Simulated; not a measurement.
**AlHO (singlet): correlated methods under varied settings at distance Al1–O2 = 1.737 Å**

Aim: run AlHO (singlet) at one geometry under a spread of methods and options, and see what each costs and gives.

Program: an electronic-structure code, Gaussian basis. Level of theory: the settings change from run to run. These are calculated values, not measurements.

43 further runs of the same task are left out: 21 for a known fault of the program, 16 that didn't finish, 6 set aside as unsound or not needed.

## 1. What is computed

The geometry derives from a PBE0/def2-TZVP stationary point (not a proven minimum). One bond is set to the value named and the two fragments are kept rigid.

3 atoms, charge 0, spin multiplicity 1.

Atoms are counted from 1 here; the program's logs count them from 0.

Bond lengths: Al1–O2 1.737 Å, Al1–H3 1.568 Å. Angles: O2–Al1–H3 180.0°.

## 2. HF/cc-pVDZ

Contents of in.yaml:

```yaml
crystal:
  periodic: [false, false, false]
  atoms:
    - {symbol: Al, position_ang: [0.000000, 0.000000, 0.056222]}
    - {symbol: O, position_ang: [0.000000, 0.000000, -1.680778]}
    - {symbol: H, position_ang: [0.000000, 0.000000, 1.624557]}
basis:
  gaussian: {orbitals: cc-pVDZ, fitting: {mean_field: def2-universal-jkfit}}
magnetization: {spin_polarized: false}
hamiltonian: {xc: hf}
output: {forces: true, orbitals: {seedname: orbitals}}
```

Command:

```
dft run in.yaml --threads 1 --pin off --events-out ev --progress --plain --max-ram 2393MiB
```

Log:

```text
Functional definition: HF
  name "HF"
  cite "Fock, Z. Phys. 61, 126 (1930) doi:10.1007/BF01340294"
  parent pbe
  exchange = exact_x
  correlation = 0
223 factors; integrals over basis functions are off by at most 3.8e-1 eV
mean field evaluation 1: about -8627.1965 eV, gradient 5.3e1 eV
mean field evaluation 2: about -8613.0228 eV, gradient 9.6e1 eV
mean field evaluation 4: about -8634.1802 eV, gradient 8.4e-1 eV
mean field evaluation 8: about -8634.1861 eV, gradient 5.3e-6 eV
mean field -8634.18612521 eV, -317.3004876399 hartree, gradient 5.3e-6 eV, S^2 0.000000; 0 other end points of the search recorded, 0 dependent functions left out
the calculation of the forces begins
reference -8634.18612521 eV, -317.3004876399 hartree; 11, 11 occupied and 26, 26 virtual orbitals, 223 factors
Total energy: -8634.18612521 eV, -317.3004876399 hartree
Atom 0 at     0.000000     0.000000     0.056222 Å, force     0.000000     0.000000    -4.822744 eV/Å
Atom 1 at     0.000000     0.000000    -1.680778 Å, force    -0.000000    -0.000000     4.961245 eV/Å
Atom 2 at     0.000000     0.000000     1.624557 Å, force     0.000000    -0.000000    -0.138500 eV/Å
Dipole moment:    -0.000000     0.000000     1.209805 e Å
```

It took 0.12 s on 1 thread of Arm Neoverse V1, shared host.

## 3. CCSD/cc-pVDZ

Contents of in.yaml:

```yaml
crystal:
  periodic: [false, false, false]
  atoms:
    - {symbol: Al, position_ang: [0.000000, 0.000000, 0.056222]}
    - {symbol: O, position_ang: [0.000000, 0.000000, -1.680778]}
    - {symbol: H, position_ang: [0.000000, 0.000000, 1.624557]}
basis:
  gaussian: {orbitals: cc-pVDZ, point_charges: [{charge: -1.00, position_ang: [4.992, 0.664, 0.151]}]}
magnetization: {spin_polarized: false}
hamiltonian: {xc: {name: B3LYP}, pseudopotentials: {relativity: none}}
correlation: {method: ccsd, electrons: outside_noble_gas}
output: {forces: true}
```

The command is unchanged.

Log:

```text
Functional definition: B3LYP
  name "B3LYP"
  cite "Stephens, Devlin, Chabalowski & Frisch, J. Phys. Chem. 98, 11623 (1994) doi:10.1021/j100096a001"
  cite "Becke, Phys. Rev. A 38, 3098 (1988) doi:10.1103/PhysRevA.38.3098"
  cite "Lee, Yang & Parr, Phys. Rev. B 37, 785 (1988) doi:10.1103/PhysRevB.37.785"
  cite "Vosko, Wilk & Nusair, Can. J. Phys. 58, 1200 (1980) doi:10.1139/p80-159"
  parameter a0 = 0.2
  parameter ax = 0.72
  parameter ac = 0.81
  exchange = (1 - a0 - ax)*slater_x + ax*b88_x + a0*exact_x
  correlation = (1 - ac)*vwn_rpa_c + ac*lyp_c
351 factors; integrals over basis functions are off by at most 1.1e-3 eV
mean field evaluation 1: about -8648.6740 eV, gradient 7.0e1 eV
mean field evaluation 2: about -8648.6736 eV, gradient 7.0e1 eV
mean field evaluation 4: about -8655.8660 eV, gradient 3.4e1 eV
mean field evaluation 8: about -8659.8018 eV, gradient 3.7e0 eV
mean field evaluation 16: about -8659.8318 eV, gradient 1.1e-4 eV
mean field evaluation 32: about -8585.7639 eV, gradient 7.4e1 eV
mean field -8659.83183396 eV, -318.2429500530 hartree, gradient 1.2e-6 eV, S^2 0.000000; 0 other end points of the search recorded, 0 dependent functions left out
6 core orbitals not correlated: weight in the atoms' cores, before any rotation towards them, 1.000 or more for the frozen orbitals, at most 0.000 for the correlated occupied ones
reference -8633.88632513 eV, -317.2894701900 hartree; 5, 5 occupied and 26, 26 virtual orbitals, 351 factors
second order -8.48287908 eV of doubles, -0.38781178 eV of singles
cycle   1  -6.85990131 eV  change     2.0e0 eV  update   2.8e-1
cycle   2  -7.75798987 eV  change   -9.0e-1 eV  update   2.2e-1
cycle   3  -7.88482761 eV  change   -1.3e-1 eV  update   2.3e-2
cycle   4  -7.89716561 eV  change   -1.2e-2 eV  update   9.7e-3
cycle   5  -7.90095801 eV  change   -3.8e-3 eV  update   2.6e-3
cycle   6  -7.90285648 eV  change   -1.9e-3 eV  update   1.4e-3
cycle   7  -7.90103691 eV  change    1.8e-3 eV  update   7.9e-4
cycle   8  -7.90054694 eV  change    4.9e-4 eV  update   2.7e-4
cycle   9  -7.90091541 eV  change   -3.7e-4 eV  update   1.5e-4
cycle  10  -7.90083120 eV  change    8.4e-5 eV  update   5.2e-5
cycle  11  -7.90080103 eV  change    3.0e-5 eV  update   3.0e-5
cycle  12  -7.90083211 eV  change   -3.1e-5 eV  update   1.4e-5
cycle  13  -7.90084323 eV  change   -1.1e-5 eV  update   7.4e-6
cycle  14  -7.90083797 eV  change    5.3e-6 eV  update   3.7e-6
the calculation of the forces begins
Total energy: -8641.78716309 eV, -317.5798206300 hartree
Atom 0 at     0.000000     0.000000     0.056222 Å, force     0.555339     0.073867    -3.565897 eV/Å
Atom 1 at     0.000000     0.000000    -1.680778 Å, force    -0.349572    -0.046498     3.461075 eV/Å
Atom 2 at     0.000000     0.000000     1.624557 Å, force    -0.093326    -0.012414     0.014641 eV/Å
Dipole moment:     0.142234     0.018919     0.965830 e Å
```

It took 1.7 s on 1 thread of Arm Neoverse V1, shared host.

From the report: correlation -7.9008 eV; T1 0.013; largest double amplitude 0.06. The orbitals are Kohn-Sham ones, so correlation energy and T1 don't compare with those on Hartree-Fock orbitals.

## 4. BCCD/6-31G

Contents of in.yaml:

```yaml
crystal:
  periodic: [false, false, false]
  atoms:
    - {symbol: Al, position_ang: [0.000000, 0.000000, 0.056222]}
    - {symbol: O, position_ang: [0.000000, 0.000000, -1.680778]}
    - {symbol: H, position_ang: [0.000000, 0.000000, 1.624557]}
basis:
  gaussian: {orbitals: 6-31G}
magnetization: {spin_polarized: true, initial_magnetization: 0}
hamiltonian: {xc: {name: B3LYP}}
correlation: {method: bccd, electrons: valence}
output: {forces: true}
```

Launched as before.

Log:

```text
Functional definition: B3LYP
  name "B3LYP"
  cite "Stephens, Devlin, Chabalowski & Frisch, J. Phys. Chem. 98, 11623 (1994) doi:10.1021/j100096a001"
  cite "Becke, Phys. Rev. A 38, 3098 (1988) doi:10.1103/PhysRevA.38.3098"
  cite "Lee, Yang & Parr, Phys. Rev. B 37, 785 (1988) doi:10.1103/PhysRevB.37.785"
  cite "Vosko, Wilk & Nusair, Can. J. Phys. 58, 1200 (1980) doi:10.1139/p80-159"
  parameter a0 = 0.2
  parameter ax = 0.72
  parameter ac = 0.81
  exchange = (1 - a0 - ax)*slater_x + ax*b88_x + a0*exact_x
  correlation = (1 - ac)*vwn_rpa_c + ac*lyp_c
245 factors; integrals over basis functions are off by at most 1.2e-4 eV
mean field evaluation 1: about -8646.3668 eV, gradient 5.0e1 eV
mean field evaluation 2: about -8646.3804 eV, gradient 5.0e1 eV
mean field evaluation 4: about -8653.1051 eV, gradient 2.9e1 eV
mean field evaluation 8: about -8658.3021 eV, gradient 6.2e-1 eV
mean field evaluation 16: about -8658.3039 eV, gradient 9.4e-5 eV
mean field evaluation 32: about -8590.1522 eV, gradient 4.9e1 eV
mean field -8658.30385780 eV, -318.1867979652 hartree, gradient 3.6e-7 eV, S^2 0.000000; 0 other end points of the search recorded, 0 dependent functions left out
6 core orbitals not correlated: weight in the atoms' cores, before any rotation towards them, 1.000 or more for the frozen orbitals, at most 0.000 for the correlated occupied ones
reference -8631.97304725 eV, -317.2191585251 hartree; 5, 5 occupied and 13, 13 virtual orbitals, 245 factors
second order -6.68098723 eV of doubles, -0.44418867 eV of singles
cycle   1  -4.07968151 eV  change     3.0e0 eV  update   3.2e-1
cycle   2  -5.65035722 eV  change    -1.6e0 eV  update   3.2e-1
cycle   3  -5.78159994 eV  change   -1.3e-1 eV  update   5.0e-2
cycle   4  -5.77059705 eV  change    1.1e-2 eV  update   2.3e-2
cycle   5  -5.78822041 eV  change   -1.8e-2 eV  update   7.3e-3
cycle   6  -5.79263602 eV  change   -4.4e-3 eV  update   2.1e-3
cycle   7  -5.78979513 eV  change    2.8e-3 eV  update   1.6e-3
cycle   8  -5.78805283 eV  change    1.7e-3 eV  update   6.0e-4
cycle   9  -5.78839958 eV  change   -3.5e-4 eV  update   2.3e-4
cycle  10  -5.78846250 eV  change   -6.3e-5 eV  update   5.6e-5
cycle  11  -5.78848515 eV  change   -2.3e-5 eV  update   2.3e-5
cycle  12  -5.78850387 eV  change   -1.9e-5 eV  update   8.4e-6
cycle  13  -5.78851099 eV  change   -7.1e-6 eV  update   1.8e-6
cycle  14  -5.78850851 eV  change    2.5e-6 eV  update   7.1e-7
the calculation of the forces begins
Total energy: -8637.76155576 eV, -317.4318822891 hartree
Atom 0 at     0.000000     0.000000     0.056222 Å, force     0.000000    -0.000000    -2.839369 eV/Å
Atom 1 at     0.000000     0.000000    -1.680778 Å, force    -0.000000     0.000000     2.425322 eV/Å
Atom 2 at     0.000000     0.000000     1.624557 Å, force    -0.000000    -0.000000     0.414047 eV/Å
Dipole moment:     0.000000    -0.000000     0.957234 e Å
```

Wall time 2 s (1 thread of Arm Neoverse V1, shared host).

From the report: ⟨S²⟩ of the determinant 0.000 (pure singlet: 0.00); correlation -5.7885 eV; largest double amplitude 0.07.

## 5. CASCI(8,4)/6-31G

Edit in.yaml of step 4 so:

```diff
@@ -8,5 +8,3 @@
   gaussian: {orbitals: 6-31G}
-magnetization: {spin_polarized: true, initial_magnetization: 0}
-hamiltonian: {xc: {name: B3LYP}}
-correlation: {method: bccd, electrons: valence}
+correlation: {active_space: {window: {electrons: 8, orbitals: 4}, fixed_orbitals: true}}
 output: {forces: true}
```

The command is unchanged.

Log:

```text
Functional definition: HF
  name "HF"
  cite "Fock, Z. Phys. 61, 126 (1930) doi:10.1007/BF01340294"
  parent pbe
  exchange = exact_x
  correlation = 0
245 factors; integrals over basis functions are off by at most 1.2e-4 eV
mean field evaluation 1: about -8625.3751 eV, gradient 5.2e1 eV
mean field evaluation 2: about -8625.3771 eV, gradient 5.3e1 eV
mean field evaluation 4: about -8632.4153 eV, gradient 4.0e0 eV
mean field evaluation 8: about -8632.5017 eV, gradient 4.3e-3 eV
mean field -8632.50172852 eV, -317.2385872031 hartree, gradient 2.3e-6 eV, S^2 0.000000; 0 other end points of the search recorded, 0 dependent functions left out
reference -8632.50172852 eV, -317.2385872031 hartree; 11, 11 occupied and 13, 13 virtual orbitals, 245 factors
state -8632.50172852 eV, -317.2385872031 hartree
the calculation of the forces begins
mean field evaluation 16: about -8632.5017 eV, gradient 2.3e-6 eV
Total energy: -8632.50172852 eV, -317.2385872031 hartree
Atom 0 at     0.000000     0.000000     0.056222 Å, force     0.000000    -0.000000    -3.728937 eV/Å
Atom 1 at     0.000000     0.000000    -1.680778 Å, force    -0.000000     0.000000     3.700195 eV/Å
Atom 2 at     0.000000     0.000000     1.624557 Å, force    -0.000000    -0.000000     0.028742 eV/Å
Dipole moment:    -0.000000    -0.000000     1.236192 e Å
```

Run time: 0.18 s. Hardware: 1 thread of Arm Neoverse V1, shared host.

From the report: 1 determinant; active occupations 2.00, 2.00, 2.00, 2.00. With so small a space the active step adds no correlation: the energy is the mean field's.

(Continued in part 2 of 2.)
